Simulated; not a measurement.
# (ZnTe)2 ring (Zn₂Te₂): single points with varied inputs

Aim: run (ZnTe)2 ring (Zn₂Te₂) under a spread of inputs, and see what each costs and gives.

The runs use an electronic-structure code, Gaussian basis; the settings change from run to run.

1 further run of the same task is left out (set aside as unsound or not needed).

### Step 1. The molecule

An earlier r2SCAN-D4/def2-SVP relaxation fixed the geometry. Te takes a core potential in def2 sets; no spin-orbit term is included.

4 atoms, charge 0, spin multiplicity 1.

Atoms are counted from 1 here; the program's logs count them from 0.

Bond lengths: Zn1–Te2 2.534 Å, Zn1–Te4 2.534 Å, Te2–Zn3 2.534 Å, Zn3–Te4 2.534 Å. Angles: Te2–Zn1–Te4 121.6°, Zn1–Te2–Zn3 58.4°, Te2–Zn3–Te4 121.6°, Zn1–Te4–Zn3 58.4°.

Coordinates:

```
Zn   -1.1360    0.0595   -0.4831
Te   -0.8707   -0.3255    2.0073
Zn    1.1360   -0.0595    0.4831
Te    0.8707    0.3255   -2.0073
```

### Step 2. BLYP/def2-SVPD

Set apart from the defaults: multiplicity 3, coordinates scaled by 1.05, D3(BJ) with three-body dispersion.

Contents of in.yaml:

```yaml
crystal:
  periodic: [false, false, false]
  atoms:
    - {symbol: Zn, position_ang: [-1.192840, 0.062475, -0.507291]}
    - {symbol: Te, position_ang: [-0.914252, -0.341763, 2.107694]}
    - {symbol: Zn, position_ang: [1.192840, -0.062476, 0.507292]}
    - {symbol: Te, position_ang: [0.914252, 0.341754, -2.107694]}
basis:
  gaussian: {orbitals: def2-SVPD}
magnetization: {spin_polarized: true, initial_magnetization: 2}
hamiltonian: {xc: {name: BLYP}, dispersion: d3bjatm}
scf: {omitted_lower_state_checks: [starts]}
```

Started as:

```sh
> dft run in.yaml --threads 4 --pin off --events-out ev --progress --plain --max-ram 3916MiB
```

Log:

```text
Functional definition: BLYP
  name "BLYP"
  cite "Becke, Phys. Rev. A 38, 3098 (1988) doi:10.1103/PhysRevA.38.3098"
  cite "Lee, Yang & Parr, Phys. Rev. B 37, 785 (1988) doi:10.1103/PhysRevB.37.785"
  parameter beta = 0.0042
  parameter a = 0.04918
  parameter b = 0.132
  parameter c = 0.2533
  parameter d = 0.349
  exchange = b88_x(beta = beta)
  correlation = lyp_c(a = a, b = b, c = c, d = d)
these checks for a lower state are left out or cut short: starts
1518 factors; their error is unknown
mean field evaluation 1: about -111409.2615 eV, gradient 4.5e1 eV
mean field evaluation 2: about -111387.7495 eV, gradient 8.3e1 eV
mean field evaluation 4: about -111414.7577 eV, gradient 6.8e0 eV
mean field evaluation 8: about -111415.1720 eV, gradient 1.5e0 eV
mean field evaluation 16: about -111415.1480 eV, gradient 1.2e-3 eV
mean field -111415.14804825 eV, -4094.4311708735 hartree, gradient 9.3e-6 eV, S^2 2.004452; 0 other end points of the search recorded, 0 dependent functions left out
reference -111415.14834889 eV, -4094.4311819218 hartree; 55, 53 occupied and 83, 85 virtual orbitals, 1518 factors
Total energy: -111415.64745448 eV, -4094.4495237141 hartree
Checks for a lower state left out: starts
```

It took 6.5 s on 4 threads of Arm Neoverse V1, shared host.

⟨S²⟩ 2.004.

### Step 3. wB97X-V/def2-mTZVP

This run has atoms shaken by 0.15 Å, density fitting with def2-universal-jkfit.

Contents of in.yaml:

```yaml
crystal:
  periodic: [false, false, false]
  atoms:
    - {symbol: Zn, position_ang: [-1.073915, 0.265525, -0.297223]}
    - {symbol: Te, position_ang: [-1.019066, -0.243549, 2.241037]}
    - {symbol: Zn, position_ang: [1.180354, 0.019217, 0.396146]}
    - {symbol: Te, position_ang: [0.844800, 0.393397, -2.397693]}
basis:
  gaussian: {orbitals: def2-mTZVP, fitting: {mean_field: def2-universal-jkfit}}
hamiltonian: {xc: {name: wB97X-V}}
scf: {omitted_lower_state_checks: [starts]}
output: {forces: true}
```

Launched as before.

Log, shortened:

```text
Functional definition: wB97X-V
  name "wB97X-V"
  cite "Mardirossian & Head-Gordon, Phys. Chem. Chem. Phys. 16, 9904 (2014) doi:10.1039/C3CP54374A"
  cite "Becke, J. Chem. Phys. 107, 8554 (1997) doi:10.1063/1.475007"
  cite "Vydrov & Van Voorhis, J. Chem. Phys. 133, 244103 (2010) doi:10.1063/1.3521275"
[...]
      + integral(e_c_pw_opposite_spin*poly(b97_u_opposite, cos0, cos1)) + vv10(b, c)
[...]
964 factors; integrals over basis functions are off by at most 5.0e-1 eV
964 factors; integrals over basis functions are off by at most 3.5e-7 eV
[...]
mean field -111417.69132632 eV, -4094.5246346185 hartree, gradient 7.0e-5 eV, S^2 0.000000; 0 other end points of the search recorded, 0 dependent functions left out
[...]
reference -111417.69132459 eV, -4094.5246345552 hartree; 54, 54 occupied and 84, 84 virtual orbitals, 964 factors
Total energy: -111417.69132459 eV, -4094.5246345552 hartree
Atom 0 at    -1.073915     0.265525    -0.297223 Å, force    -0.265781    -0.017754    -0.757903 eV/Å
Atom 1 at    -1.019066    -0.243549     2.241037 Å, force     1.274494     0.394966    -1.994628 eV/Å
Atom 2 at     1.180354     0.019217     0.396146 Å, force    -0.104736    -0.108790    -0.330123 eV/Å
Atom 3 at     0.844800     0.393397    -2.397693 Å, force    -0.903977    -0.268422     3.082654 eV/Å
Dipole moment:     0.113834     0.033333     0.155349 e Å
Checks for a lower state left out: starts
```

It took 9 s on 4 threads of Arm Neoverse V1, shared host; peak memory 0.69 GiB.

Largest force 3.224 eV/Å, dipole 0.94 D.

### Step 4. wB97X/def2-mTZVPP

This run has coordinates scaled by 1.05, a grid of angular degree 11.

Contents of in.yaml:

```yaml
crystal:
  periodic: [false, false, false]
  atoms:
    - {symbol: Zn, position_ang: [-1.192840, 0.062475, -0.507291]}
    - {symbol: Te, position_ang: [-0.914252, -0.341763, 2.107694]}
    - {symbol: Zn, position_ang: [1.192840, -0.062476, 0.507292]}
    - {symbol: Te, position_ang: [0.914252, 0.341754, -2.107694]}
basis:
  gaussian: {orbitals: def2-mTZVPP, final_grid: {core_spheres: 5, valence_spheres: 4, degree: 11}}
hamiltonian: {xc: {name: wB97X}}
scf: {omitted_lower_state_checks: [starts]}
```

The command is unchanged.

Log, shortened:

```text
Functional definition: wB97X
  name "wB97X"
  cite "Chai & Head-Gordon, J. Chem. Phys. 128, 084106 (2008) doi:10.1063/1.2834918"
  cite "Becke, J. Chem. Phys. 107, 8554 (1997) doi:10.1063/1.475007"
[...]
  # The coefficients of nought are those of the uniform gas.
[...]
      + exact_x_lr(omega)
[...]
      + integral(e_c_pw_opposite_spin*poly(b97_u_opposite, 1, cos1, cos2, cos3, cos4))
[...]
1558 factors; integrals over basis functions are off by at most 3.7e-4 eV
287 factors; integrals over basis functions are off by at most 8.2e-5 eV
[...]
mean field -111433.64208576 eV, -4095.1108142163 hartree, gradient 4.0e-5 eV, S^2 0.000000; 0 other end points of the search recorded, 0 dependent functions left out
reference -111433.64206189 eV, -4095.1108133390 hartree; 54, 54 occupied and 84, 84 virtual orbitals, 1558 factors
Total energy: -111433.64206189 eV, -4095.1108133390 hartree
Checks for a lower state left out: starts
```

Wall time 3.1 s (4 threads of Arm Neoverse V1, shared host); peak memory 0.55 GiB.

### Step 5. B97M-V/def2-SVP

This run has multiplicity 3.

Contents of in.yaml:

```yaml
crystal:
  periodic: [false, false, false]
  atoms:
    - {symbol: Zn, position_ang: [-1.136038, 0.059500, -0.483135]}
    - {symbol: Te, position_ang: [-0.870716, -0.325489, 2.007328]}
    - {symbol: Zn, position_ang: [1.136038, -0.059501, 0.483135]}
    - {symbol: Te, position_ang: [0.870716, 0.325480, -2.007328]}
basis:
  gaussian: {orbitals: def2-SVP}
magnetization: {spin_polarized: true, initial_magnetization: 2}
hamiltonian: {xc: {name: B97M-V}}
scf: {omitted_lower_state_checks: [starts]}
```

Launched as before.

Log, shortened:

```text
Functional definition: B97M-V
  name "B97M-V"
  cite "Mardirossian & Head-Gordon, J. Chem. Phys. 142, 074111 (2015) doi:10.1063/1.4907719"
  cite "Becke, J. Chem. Phys. 107, 8554 (1997) doi:10.1063/1.475007"
  cite "Vydrov & Van Voorhis, J. Chem. Phys. 133, 244103 (2010) doi:10.1063/1.3521275"
  # Of w^i u^j: cxij and so on, Table III.
[...]
  gx(w, u) = cx00 + cx01*u + cx02*u^2 + (cx10 + cx11*u)*w
  gss(w, u) = css00 + css02*u^2 + css10*w + (css32*w^3 + css42*w^4)*u^2
  gos(w, u) = cos00 + cos01*u + cos03*u^3 + cos10*w + cos32*w^3*u^2
[...]
      + integral(e_c_pw_mod_opposite_spin*gos(b97_w_opposite, b97_u_opposite)) + vv10(b, c)
[...]
1356 factors; their error is unknown
[...]
mean field -111393.25253561 eV, -4093.6265256252 hartree, gradient 2.2e-5 eV, S^2 2.007169; 0 other end points of the search recorded, 0 dependent functions left out
reference -111393.25259328 eV, -4093.6265277445 hartree; 55, 53 occupied and 59, 61 virtual orbitals, 1356 factors
Total energy: -111393.25259328 eV, -4093.6265277445 hartree
Checks for a lower state left out: starts
```

It took 17 s on 4 threads of Arm Neoverse V1, shared host.

⟨S²⟩ 2.007.

### Step 6. All runs side by side

```
             level  charge  multiplicity  geometry  functions  energy (eV)   time
    BLYP/def2-SVPD       0             3    scaled        138  -111415.647  6.5 s
wB97X-V/def2-mTZVP       0             1    shaken        138  -111417.691    9 s
 wB97X/def2-mTZVPP       0             1    scaled        138  -111433.642  3.1 s
   B97M-V/def2-SVP       0             3   relaxed        114  -111393.253   17 s
```

### Step 7. Results

| quantity | value |
| --- | --- |
| runs | 4 |
| quickest | wB97X/def2-mTZVPP, 3.1 s |
| slowest | B97M-V/def2-SVP, 17 s |

**Reading.** The runs differ in state or geometry as well as level, so their energies can't be set against each other. Run time spans a factor of 5, from wB97X/def2-mTZVPP to B97M-V/def2-SVP. The jobs differ in tasks and options as well as level.
